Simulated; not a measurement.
## Work function of the (100) face of fcc Al: levels of theory against measurement

Reference value: 4.31 eV (measured, temperature not stated, our sources range from 4.31 to 4.42; as tabulated in Tran et al. (2019), arXiv:1902.07811).

| level (code) | value (eV) |
|---|---|
| LDA | 4.39 |
| PBE | ___ |
| PBEsol | 4.29 |
| r²SCAN | 4.31 |
| HSE06 | 4.30 |

Problem. Fill in the missing entries.

Solution. 
- PBE, value (eV): 4.23

Differences against the reference: LDA +0.080 eV, PBE -0.080 eV, PBEsol -0.020 eV, r²SCAN 0.00 eV, HSE06 -0.010 eV.

Any of these levels can be the nearest once the reference is moved by up to 0.11 eV (a margin picked here for doubts on the reference and the settings, and for temperature and zero-point motion) and values within 0.033 eV count as equal. Within 0.2 eV: LDA, PBE, PBEsol, r²SCAN, HSE06.

Computed faces are unreconstructed, on slabs of 6 layers (PBE, PBEsol, HSE06) or 8 layers (LDA, r²SCAN). Work functions of such thin Al slabs shift with thickness (quantum size effects), so small differences between levels may not come from the functional. HSE06: exact exchange on metals is sensitive to the k mesh and can open a false gap. Values are at the level's own relaxed cell; HSE06 at the r²SCAN cell. The program's density-functional and Hartree–Fock values are scalar-relativistic unless marked +SOC, with PAW data made under PBE.

Differences are worked out from the printed values.
